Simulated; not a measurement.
System: tetradymite Bi₂Se₃. Method: PBE-D3(BJ) (plane waves, PAW).

Settings: plane-wave cutoff 520 eV, 10×10×10 k mesh, Fermi–Dirac smearing 0.01 eV, scalar-relativistic PAW data made under PBE.

Response to compression and expansion:

Shape and atoms are relaxed at each volume.

```csv
V (Å³/atom),P (GPa),direct gap at Γ (eV),c (Å),a (Å)
27.093,1.82,0.071,27.866,4.104
27.658,0.82,0.113,28.152,4.125
28.222,0.00,0.165,28.476,4.143
28.786,-0.65,0.229,28.829,4.159
29.351,-1.12,0.309,29.238,4.170
```

The gap at Γ does not follow one straight line over these volumes.

Measured, for comparison: band gap 0.3 eV (temperature not stated, not corrected to a static lattice; as tabulated in Park and Ryu (2016), arXiv:1610.06451).

Note: the bulk modulus comes from volumes at which shape and atoms were relaxed.

Spin–orbit coupling is not included. In Bi₂Se₃ it inverts the bands at Γ, so the gaps above (0.17 eV at zero pressure) are not of the same kind as the measured one.
